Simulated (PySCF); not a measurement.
# Ethane, 1,1-dichloro- (C₂H₄Cl₂): spin-spin couplings and electronic excitations at several levels of theory, part 1 of 2

Aim: compute the spin-spin couplings and electronic excitations of Ethane, 1,1-dichloro- (C₂H₄Cl₂) (`CC(Cl)Cl`) at several levels, and see how far they spread and what each costs.

Programs: PySCF 2.14.0, with density-fitted response routines of our own. Each step states its level of theory. These are calculated values for one molecule in the gas phase, unless marked as measured. Atoms count from 0, in the outputs and in this text.

**Experimental background.**

From NIST CCCBDB Release 22 (SRD 101), experimental dipoles, for the gas: dipole moment 2.06 D.

From NIST CCCBDB Release 22 (SRD 101), experimental polarizabilities, for the gas: polarisability 8.161 Å³.

The results are compared with them further down.

## 1. The starting structure

8 atoms, charge 0, multiplicity 1; geometry from: MMFF94s.

Bonds of the start (Å): C0–C1 1.52, C1–Cl2 1.78, C1–Cl3 1.78, C0–H4 1.10, C0–H5 1.10, C0–H6 1.10, C1–H7 1.09.

## 2. Relaxing the molecule at PBE0-D3(BJ)/def2-SVP

Job settings and geometry (Å):

```
{"job": {"xc": "PBE0", "basis": "def2-SVP", "d3": "d3bj", "grid": 1, "kind": "geom"}, "charge": 0, "multiplicity": 1}
C     -0.777221    -0.248550    -0.025978
C      0.664317     0.190614     0.156346
Cl     1.751704    -0.851310    -0.789926
Cl     0.861497     1.885826    -0.344476
H     -1.093642    -0.181068    -1.072982
H     -0.913214    -1.285524     0.300126
H     -1.453041     0.374290     0.570250
H      0.959601     0.115722     1.206640
```

Output:

```text
step   0  E = -998.27992310  max force = 0.012390
step   1  E = -998.27777212  max force = 0.034678
step   2  E = -998.27984819  max force = 0.018742
step   3  E = -998.28048005  max force = 0.001600
step   4  E = -998.28049253  max force = 0.000385
optimisation converged
```

Run time: 8.8 s. Hardware: 1 thread, shared host.

Step by step: (the energy doesn't fall at every step)

```
step  energy from step 0 (eV)  largest force component (eV/Å)
   0                   0.0000                          0.6371
   1                   0.0585                          1.7832
   2                   0.0020                          0.9638
   3                  -0.0152                          0.0823
   4                  -0.0155                          0.0198
```

Close pairs (by a distance rule), those that changed most:

```
  bond  before (Å)  after (Å)  change (Å)
 C0–C1       1.518      1.507      -0.011
C1–Cl3       1.779      1.783      +0.005
C1–Cl2       1.779      1.783      +0.005
 C0–H5       1.096      1.100      +0.004
 C0–H6       1.096      1.100      +0.004
 C1–H7       1.094      1.097      +0.003
 C0–H4       1.096      1.099      +0.003
```

The final coordinates are the input of the step that follows.

```
                         at the end point                value
  point group (found at 0.08 Å tolerance)                   Cs
rotational constants (GHz, main isotopes)  6.473, 3.185, 2.263
                        dipole moment (D)                 2.00
```

## 3. Spin-spin couplings: B3LYP/cc-pVTZ

Job settings and geometry (Å):

```
{"job": {"kind": "j", "xc": "B3LYP", "basis": "cc-pVTZ"}, "charge": 0, "multiplicity": 1}
C      0.478001     0.042682     0.673178
C     -0.291209     0.007538    -0.622374
Cl    -0.822682    -1.652536    -0.998100
Cl    -1.687751     1.114746    -0.558925
H     -0.160800    -0.290955     1.502747
H      1.350947    -0.622415     0.604896
H      0.818674     1.068438     0.875181
H      0.314944     0.332510    -1.476524
```

With the program's defaults for keys left out, this is: B3LYP/cc-pVTZ indirect spin-spin coupling, non-relativistic, gas phase.

Output:

```text
coarse grid: 7904 points
cycle   1  E = -999.0747067670  dE =  2.620e-01  |g| = 3.847e-01  |ddm| = 5.270e+00
cycle   2  E = -999.0408509504  dE =  3.386e-02  |g| = 5.616e-01  |ddm| = 1.367e+00
cycle   3  E = -999.1108342978  dE = -6.998e-02  |g| = 7.920e-02  |ddm| = 7.712e-01
cycle   4  E = -999.1121900430  dE = -1.356e-03  |g| = 3.108e-02  |ddm| = 1.669e-01
cycle   5  E = -999.1124252056  dE = -2.352e-04  |g| = 5.911e-03  |ddm| = 4.752e-02
cycle   6  E = -999.1124336772  dE = -8.472e-06  |g| = 9.962e-04  |ddm| = 1.038e-02
final grid: 67400 points
cycle   7  E = -999.1231586325  dE = -3.074e-05  |g| = 5.736e-03  |ddm| = 6.935e-02
cycle   8  E = -999.1231513260  dE =  7.307e-06  |g| = 7.746e-03  |ddm| = 1.940e-02
cycle   9  E = -999.1231653156  dE = -1.399e-05  |g| = 1.147e-03  |ddm| = 1.172e-02
cycle  10  E = -999.1231656346  dE = -3.190e-07  |g| = 2.462e-04  |ddm| = 1.559e-03
cycle  11  E = -999.1231656481  dE = -1.348e-08  |g| = 5.781e-05  |ddm| = 4.266e-04
cycle  12  E = -999.1231656489  dE = -7.590e-10  |g| = 9.730e-06  |ddm| = 9.459e-05
converged SCF energy = -999.1231656489

Indirect spin-spin couplings (Hz)
  i      j    bonds     total        FC       PSO       DSO        SD
  0 C    1 C    1     33.317    33.483    -1.277     0.255     0.856
  0 C    4 H    1    125.609   123.593     1.130     0.742     0.145
  0 C    5 H    1    121.171   119.081     1.252     0.704     0.134
  0 C    6 H    1    121.203   119.114     1.251     0.704     0.135
  0 C    7 H    2     -0.160    -0.164     0.070    -0.112     0.046
  1 C    4 H    2     -7.827    -7.976    -0.039     0.050     0.139
  1 C    5 H    2      0.032    -0.169     0.035     0.039     0.127
  1 C    6 H    2      0.012    -0.189     0.035     0.039     0.128
  1 C    7 H    1    165.611   163.931    -0.080     1.216     0.544
  4 H    5 H    2    -11.026   -11.617     2.498    -2.280     0.373
  4 H    6 H    2    -11.037   -11.628     2.497    -2.279     0.374
  4 H    7 H    3     12.177    12.464     2.347    -2.653     0.020
  5 H    6 H    2    -10.785   -11.285     2.570    -2.425     0.356
  5 H    7 H    3      3.209     2.787     0.499    -0.174     0.097
  6 H    7 H    3      3.173     2.754     0.505    -0.181     0.096
```

Wall time 16 s (1 thread, shared host).

This basis has no tight s functions, so the Fermi-contact terms are rough.

Couplings of 1 Hz or more, nine at most for each number of bonds, with means over like pairs (isotopes 13C, 1H):

```
 pair  bonds  J (Hz)  Fermi contact (Hz)  measured size
C1–H7      1   165.6               163.9              –
C0–H4      1   122.7               120.6              –
C0–C1      1    33.3                33.5              –
H4–H5      2   -10.9               -11.5              –
C1–H4      2    -2.6                -2.8              –
H4–H7      3     6.2                 6.0            6.1
```

Measured values: solution (compiled); Pretsch, Buehlmann, Badertscher, Structure Determination of Organic Compounds, 4th ed., Springer 2009.

The response was solved for the nuclei of C, H alone, so couplings that need other nuclei can be missing.

Quadrupole couplings from the field gradients of the same density:

```
atom  isotope  eQq/h (MHz)     η
 Cl3     35Cl        -71.7  0.04
 Cl2     35Cl        -71.7  0.04
```

## 4. Spin-spin couplings: B3LYP/6-31G*

Same as in step 3 but for these lines:

```diff
@@ -1,2 +1,2 @@
-{"job": {"kind": "j", "xc": "B3LYP", "basis": "cc-pVTZ"}, "charge": 0, "multiplicity": 1}
+{"job": {"kind": "j", "xc": "B3LYP", "basis": "6-31G*"}, "charge": 0, "multiplicity": 1}
 C      0.478001     0.042682     0.673178
```

Level: B3LYP/6-31G* indirect spin-spin coupling, non-relativistic, gas phase.

Output:

```text
coarse grid: 7904 points
cycle   1  E = -999.0143641747  dE =  2.781e-01  |g| = 3.822e-01  |ddm| = 2.586e+00
cycle   2  E = -998.9835584036  dE =  3.081e-02  |g| = 5.365e-01  |ddm| = 9.413e-01
cycle   3  E = -999.0534938963  dE = -6.994e-02  |g| = 7.053e-02  |ddm| = 5.227e-01
cycle   4  E = -999.0547244249  dE = -1.231e-03  |g| = 1.894e-02  |ddm| = 8.417e-02
cycle   5  E = -999.0548119170  dE = -8.749e-05  |g| = 5.051e-03  |ddm| = 2.406e-02
cycle   6  E = -999.0548190276  dE = -7.111e-06  |g| = 6.387e-04  |ddm| = 7.318e-03
final grid: 67400 points
cycle   7  E = -999.0077337292  dE = -5.675e-06  |g| = 5.157e-03  |ddm| = 1.171e-02
cycle   8  E = -999.0077267762  dE =  6.953e-06  |g| = 7.296e-03  |ddm| = 1.178e-02
cycle   9  E = -999.0077405790  dE = -1.380e-05  |g| = 7.959e-04  |ddm| = 7.403e-03
cycle  10  E = -999.0077407368  dE = -1.578e-07  |g| = 1.051e-04  |ddm| = 8.283e-04
cycle  11  E = -999.0077407394  dE = -2.578e-09  |g| = 2.292e-05  |ddm| = 1.088e-04
cycle  12  E = -999.0077407395  dE = -1.319e-10  |g| = 5.033e-06  |ddm| = 2.827e-05
converged SCF energy = -999.0077407395

Indirect spin-spin couplings (Hz)
  i      j    bonds     total        FC       PSO       DSO        SD
  0 C    1 C    1     50.906    50.929    -1.003     0.254     0.726
  0 C    4 H    1    150.323   148.613     0.751     0.802     0.156
  0 C    5 H    1    145.373   143.603     0.862     0.767     0.141
  0 C    6 H    1    145.412   143.643     0.861     0.767     0.141
  0 C    7 H    2      0.200     0.168     0.096    -0.102     0.039
  1 C    4 H    2     -7.103    -7.292     0.006     0.059     0.124
  1 C    5 H    2     -0.097    -0.362     0.126     0.043     0.097
  1 C    6 H    2     -0.116    -0.382     0.126     0.043     0.097
  1 C    7 H    1    185.616   184.037    -0.160     1.261     0.478
  4 H    5 H    2    -15.266   -14.854     1.425    -2.160     0.324
  4 H    6 H    2    -15.275   -14.865     1.425    -2.159     0.324
  4 H    7 H    3     11.650    12.604     1.657    -2.607    -0.004
  5 H    6 H    2    -14.965   -14.439     1.468    -2.303     0.309
  5 H    7 H    3      2.794     2.606     0.220    -0.133     0.101
  6 H    7 H    3      2.758     2.574     0.224    -0.140     0.100
```

Run time: 4.6 s. Hardware: 1 thread, shared host.

The basis is not made for couplings: without tight functions at the nuclei these values are rough.

Key values: J(C1,H7) 185.6 Hz, J(C0,H4) 147.0 Hz, J(C0,C1) 50.9 Hz (means over like pairs).

## 5. TDDFT and polarisability: HF/def2-SVPD

Same as in step 4 but for these lines:

```diff
@@ -1,2 +1,2 @@
-{"job": {"kind": "j", "xc": "B3LYP", "basis": "6-31G*"}, "charge": 0, "multiplicity": 1}
+{"job": {"kind": "uv", "xc": "HF", "basis": "def2-SVPD", "ip": true}, "charge": 0, "multiplicity": 1}
 C      0.478001     0.042682     0.673178
```

Level: TDDFT HF/def2-SVPD, vertical, gas phase, core orbitals frozen in the response.

Output:

```text
final grid: 67400 points
cycle   1  E = -996.6244832064  dE =  5.185e-01  |g| = 5.680e-01  |ddm| = 3.138e+00
cycle   2  E = -996.6883457786  dE = -6.386e-02  |g| = 4.045e-01  |ddm| = 1.506e+00
cycle   3  E = -996.7282925786  dE = -3.995e-02  |g| = 4.578e-02  |ddm| = 7.071e-01
cycle   4  E = -996.7295870208  dE = -1.294e-03  |g| = 9.089e-03  |ddm| = 2.208e-01
cycle   5  E = -996.7296450332  dE = -5.801e-05  |g| = 3.305e-03  |ddm| = 3.801e-02
cycle   6  E = -996.7296526558  dE = -7.623e-06  |g| = 1.080e-03  |ddm| = 1.334e-02
cycle   7  E = -996.7296535526  dE = -8.968e-07  |g| = 2.365e-04  |ddm| = 5.035e-03
cycle   8  E = -996.7296535956  dE = -4.298e-08  |g| = 6.210e-05  |ddm| = 1.122e-03
cycle   9  E = -996.7296535977  dE = -2.127e-09  |g| = 1.695e-05  |ddm| = 2.024e-04
cycle  10  E = -996.7296535979  dE = -1.953e-10  |g| = 4.235e-06  |ddm| = 6.064e-05
converged SCF energy = -996.7296535979

Static polarisability (au): isotropic 51.678, principal 43.139 51.666 60.227

Singlet excitations
state   eV       nm        f      main configurations
  1   8.0493    154.0   0.01084   H->L+1 0.34, H->L+5 0.20, H->L+9 0.10
  2   8.0670    153.7   0.00022   H-1->L+1 0.35, H-1->L+5 0.17, H-1->L+9 0.12
  3   8.2837    149.7   0.00022   H-2->L+1 0.27, H-1->L+10 0.13, H-2->L+5 0.12
  4   8.5392    145.2   0.00691   H-3->L+1 0.27, H->L+10 0.13, H->L+2 0.11
  5   9.7004    127.8   0.07960   H-1->L 0.57, H-2->L+2 0.12
  6   9.7505    127.2   0.02972   H->L 0.54, H-3->L+2 0.12
  7   9.9739    124.3   0.00286   H-2->L 0.34, H-1->L+2 0.34, H-2->L+6 0.08
  8  10.0144    123.8   0.03868   H->L+2 0.38, H-3->L 0.26
  9  10.5276    117.8   0.13057   H-1->L+3 0.19, H-1->L+1 0.17, H-1->L+5 0.10
 10  10.5503    117.5   0.24504   H->L+5 0.26, H->L+3 0.16, H->L 0.11

Triplet excitations (Tamm-Dancoff, eV): 7.0819 7.1767 7.3269 7.5074
Vertical ionisation energy (delta-SCF) = 10.8747 eV
```

It took 7 s on 1 thread, shared host.

The orbitals next to the gap, with their largest atomic shares:

```
orbital      eV                        atoms
 HOMO−3  -12.78  Cl3 38 %, Cl2 38 %, C1 14 %
 HOMO−2  -12.72   Cl2 43 %, Cl3 43 %, C1 8 %
 HOMO−1  -12.12  Cl3 38 %, Cl2 38 %, C1 12 %
   HOMO  -12.04           Cl3 48 %, Cl2 48 %
   LUMO    2.65  C0 24 %, Cl2 17 %, Cl3 17 %
 LUMO+1    2.79   Cl2 43 %, Cl3 43 %, C1 6 %
 LUMO+2    2.88           Cl3 48 %, Cl2 48 %
```

With each of the 10 states as a Gaussian band of 0.4 eV half-width at 1/e, the curve within the window shown has maxima at 152 nm (ε 540), 118 nm (ε 15,000) L/(mol cm). Beyond the last state computed it falls off for lack of states. The curve at chosen wavelengths:

nm, ε (L/mol/cm) and a bar:
```
      114       8433 ################
      116      14000 ###########################
      118      15401 ##############################
      120      12274 ########################
      122       8484 ################
      124       6607 #############
      126       6034 ############
      129       4631 #########
      131       3053 ######
      133       1630 ###
      135        726 #
      137        313 #
      139        203 
      141        234 
      143        311 #
      145        389 #
      147        455 #
      149        505 #
      151        534 #
      154        511 #
      156        444 #
      158        350 #
      160        249 
      162        160 
      164         94 
      166         50
```

Ground-state properties from the same run:

```
           property  computed  measured
  dipole moment (D)      2.28      2.06
polarisability (Å³)      7.66      8.16
 HOMO–LUMO gap (eV)     14.69         –
      −ε(HOMO) (eV)     12.04         –
```

Measured: gas; NIST CCCBDB Release 22 (SRD 101), experimental dipoles; gas; NIST CCCBDB Release 22 (SRD 101), experimental polarizabilities.

## 6. Excited states and response: LDA/def2-SVPD

Same as in step 5 but for these lines:

```diff
@@ -1,2 +1,2 @@
-{"job": {"kind": "uv", "xc": "HF", "basis": "def2-SVPD", "ip": true}, "charge": 0, "multiplicity": 1}
+{"job": {"kind": "uv", "xc": "LDA", "basis": "def2-SVPD", "ip": true}, "charge": 0, "multiplicity": 1}
 C      0.478001     0.042682     0.673178
```

With the program's defaults for keys left out, this is: TDDFT LDA/def2-SVPD, vertical, gas phase, core orbitals frozen in the response.

Output:

```text
coarse grid: 7904 points
cycle   1  E = -994.8512407027  dE =  1.776e-01  |g| = 3.679e-01  |ddm| = 3.483e+00
cycle   2  E = -994.8098379655  dE =  4.140e-02  |g| = 5.525e-01  |ddm| = 1.058e+00
cycle   3  E = -994.8857097517  dE = -7.587e-02  |g| = 7.923e-02  |ddm| = 6.175e-01
cycle   4  E = -994.8869903887  dE = -1.281e-03  |g| = 3.792e-02  |ddm| = 1.344e-01
cycle   5  E = -994.8873418076  dE = -3.514e-04  |g| = 9.642e-03  |ddm| = 6.357e-02
cycle   6  E = -994.8873667796  dE = -2.497e-05  |g| = 1.198e-03  |ddm| = 1.645e-02
cycle   7  E = -994.8873671509  dE = -3.713e-07  |g| = 2.875e-04  |ddm| = 2.881e-03
final grid: 67400 points
cycle   8  E = -994.9879825658  dE = -2.043e-05  |g| = 2.217e-03  |ddm| = 4.793e-02
cycle   9  E = -994.9879808420  dE =  1.724e-06  |g| = 3.422e-03  |ddm| = 6.167e-03
cycle  10  E = -994.9879837536  dE = -2.912e-06  |g| = 5.134e-04  |ddm| = 4.048e-03
cycle  11  E = -994.9879838178  dE = -6.415e-08  |g| = 2.369e-04  |ddm| = 9.713e-04
cycle  12  E = -994.9879838309  dE = -1.314e-08  |g| = 3.746e-05  |ddm| = 2.799e-04
cycle  13  E = -994.9879838313  dE = -4.097e-10  |g| = 8.639e-06  |ddm| = 7.388e-05
converged SCF energy = -994.9879838313

Static polarisability (au): isotropic 57.456, principal 47.549 58.195 66.624

Singlet excitations
state   eV       nm        f      main configurations
  1   6.2775    197.5   0.00050   H->L 0.98
  2   6.4309    192.8   0.02631   H-1->L 0.93
  3   6.6928    185.3   0.00597   H-2->L 0.75, H->L+1 0.19
  4   6.8846    180.1   0.00104   H-1->L+1 0.61, H-3->L 0.39
  5   7.0832    175.0   0.00015   H->L+1 0.78, H-2->L 0.20
  6   7.2115    171.9   0.00439   H-3->L 0.59, H-1->L+1 0.38
  7   7.3678    168.3   0.03380   H-1->L+2 0.99
  8   7.3742    168.1   0.03242   H->L+2 0.95
  9   7.4824    165.7   0.01264   H-2->L+1 0.94
 10   7.7894    159.2   0.00168   H-2->L+2 0.53, H-3->L+1 0.45

Triplet excitations (Tamm-Dancoff, eV): 5.8888 5.9148 6.3552 6.5630
Vertical ionisation energy (delta-SCF) = 10.8094 eV
Vertical electron affinity (delta-SCF) = -1.1569 eV
```

It took 33 s on 1 thread, shared host.

Key values: HOMO -7.45 eV, LUMO -1.37 eV; lowest singlet 6.28 eV.

## 7. Excited states and response: PBE/def2-SVPD

Same as in step 6 but for these lines:

```diff
@@ -1,2 +1,2 @@
-{"job": {"kind": "uv", "xc": "LDA", "basis": "def2-SVPD", "ip": true}, "charge": 0, "multiplicity": 1}
+{"job": {"kind": "uv", "xc": "PBE", "basis": "def2-SVPD", "ip": true}, "charge": 0, "multiplicity": 1}
 C      0.478001     0.042682     0.673178
```

Method: TDDFT PBE/def2-SVPD, vertical, gas phase, core orbitals frozen in the response.

Output:

```text
coarse grid: 7904 points
cycle   1  E = -998.0372504556  dE =  1.804e-01  |g| = 3.563e-01  |ddm| = 3.546e+00
cycle   2  E = -997.9979506670  dE =  3.930e-02  |g| = 5.384e-01  |ddm| = 1.065e+00
cycle   3  E = -998.0694652316  dE = -7.151e-02  |g| = 8.557e-02  |ddm| = 6.378e-01
cycle   4  E = -998.0711725783  dE = -1.707e-03  |g| = 3.161e-02  |ddm| = 1.406e-01
cycle   5  E = -998.0714158792  dE = -2.433e-04  |g| = 8.383e-03  |ddm| = 5.589e-02
cycle   6  E = -998.0714347363  dE = -1.886e-05  |g| = 1.152e-03  |ddm| = 1.484e-02
cycle   7  E = -998.0714351019  dE = -3.657e-07  |g| = 2.527e-04  |ddm| = 2.869e-03
final grid: 67400 points
cycle   8  E = -998.2072218227  dE = -1.318e-05  |g| = 8.970e-03  |ddm| = 6.370e-02
cycle   9  E = -998.2071714783  dE =  5.034e-05  |g| = 1.651e-02  |ddm| = 2.840e-02
cycle  10  E = -998.2072415034  dE = -7.003e-05  |g| = 2.286e-03  |ddm| = 2.090e-02
cycle  11  E = -998.2072428867  dE = -1.383e-06  |g| = 3.133e-04  |ddm| = 3.247e-03
cycle  12  E = -998.2072429118  dE = -2.511e-08  |g| = 4.735e-05  |ddm| = 5.046e-04
cycle  13  E = -998.2072429123  dE = -5.284e-10  |g| = 1.527e-05  |ddm| = 1.069e-04
converged SCF energy = -998.2072429123

Static polarisability (au): isotropic 56.976, principal 47.056 57.607 66.265

Singlet excitations
state   eV       nm        f      main configurations
  1   6.3111    196.5   0.00036   H-1->L 0.98
  2   6.4539    192.1   0.02926   H->L 0.94
  3   6.7231    184.4   0.00513   H-2->L 0.81, H-1->L+1 0.15
  4   6.9253    179.0   0.00034   H->L+1 0.52, H-3->L 0.47
  5   7.1311    173.9   0.00033   H-1->L+1 0.83, H-2->L 0.15
  6   7.2290    171.5   0.00415   H-3->L 0.51, H->L+1 0.46
  7   7.3259    169.2   0.03099   H->L+2 0.99
  8   7.3507    168.7   0.03748   H-1->L+2 0.96
  9   7.5307    164.6   0.01017   H-2->L+1 0.97
 10   7.7668    159.6   0.00325   H-2->L+2 0.84, H-3->L+1 0.15

Triplet excitations (Tamm-Dancoff, eV): 5.8362 5.8871 6.2944 6.5048
Vertical ionisation energy (delta-SCF) = 10.6641 eV
Vertical electron affinity (delta-SCF) = -1.2475 eV
```

Run time: 34 s. Hardware: 1 thread, shared host.

In short: HOMO -7.36 eV, LUMO -1.23 eV; lowest singlet 6.31 eV.

## 8. Excited states and response: B3LYP/def2-SVPD

Same as in step 7 but for these lines:

```diff
@@ -1,2 +1,2 @@
-{"job": {"kind": "uv", "xc": "PBE", "basis": "def2-SVPD", "ip": true}, "charge": 0, "multiplicity": 1}
+{"job": {"kind": "uv", "xc": "B3LYP", "basis": "def2-SVPD", "ip": true}, "charge": 0, "multiplicity": 1}
 C      0.478001     0.042682     0.673178
```

With the program's defaults for keys left out, this is: TDDFT B3LYP/def2-SVPD, vertical, gas phase, core orbitals frozen in the response.

Output:

```text
coarse grid: 7904 points
cycle   1  E = -998.5804477094  dE =  2.367e-01  |g| = 3.607e-01  |ddm| = 3.419e+00
cycle   2  E = -998.5459591548  dE =  3.449e-02  |g| = 5.348e-01  |ddm| = 1.163e+00
cycle   3  E = -998.6141564263  dE = -6.820e-02  |g| = 6.781e-02  |ddm| = 6.811e-01
cycle   4  E = -998.6152625151  dE = -1.106e-03  |g| = 2.143e-02  |ddm| = 1.086e-01
cycle   5  E = -998.6153786645  dE = -1.161e-04  |g| = 4.811e-03  |ddm| = 3.409e-02
cycle   6  E = -998.6153849111  dE = -6.247e-06  |g| = 6.320e-04  |ddm| = 8.845e-03
final grid: 67400 points
cycle   7  E = -998.7220827958  dE = -1.613e-05  |g| = 4.531e-03  |ddm| = 4.718e-02
cycle   8  E = -998.7220776830  dE =  5.113e-06  |g| = 6.298e-03  |ddm| = 1.271e-02
cycle   9  E = -998.7220876902  dE = -1.001e-05  |g| = 8.192e-04  |ddm| = 7.803e-03
cycle  10  E = -998.7220878646  dE = -1.745e-07  |g| = 1.241e-04  |ddm| = 1.306e-03
cycle  11  E = -998.7220878682  dE = -3.587e-09  |g| = 3.481e-05  |ddm| = 2.150e-04
cycle  12  E = -998.7220878686  dE = -3.172e-10  |g| = 5.674e-06  |ddm| = 5.857e-05
converged SCF energy = -998.7220878686

Static polarisability (au): isotropic 55.429, principal 45.968 55.849 64.470

Singlet excitations
state   eV       nm        f      main configurations
  1   6.7881    182.6   0.00029   H-1->L 0.98
  2   6.8577    180.8   0.02331   H->L 0.95
  3   7.2244    171.6   0.00142   H-2->L 0.89, H-1->L+1 0.09
  4   7.4764    165.8   0.00615   H-3->L 0.67, H->L+1 0.32
  5   7.6544    162.0   0.00006   H-1->L+1 0.89, H-2->L 0.09
  6   7.6895    161.2   0.00042   H->L+1 0.66, H-3->L 0.32
  7   7.9038    156.9   0.03027   H->L+2 0.97
  8   7.9297    156.4   0.04811   H-1->L+2 0.95
  9   8.1380    152.4   0.00397   H-2->L+1 0.96
 10   8.3742    148.1   0.00003   H-2->L+2 0.79, H-3->L+1 0.16

Triplet excitations (Tamm-Dancoff, eV): 6.1722 6.2412 6.5460 6.7281
Vertical ionisation energy (delta-SCF) = 10.9219 eV
```

Run time: 33 s. Hardware: 1 thread, shared host.

Key values: HOMO -8.47 eV, LUMO -0.45 eV; lowest singlet 6.79 eV.

(Continued in part 2 of 2.)
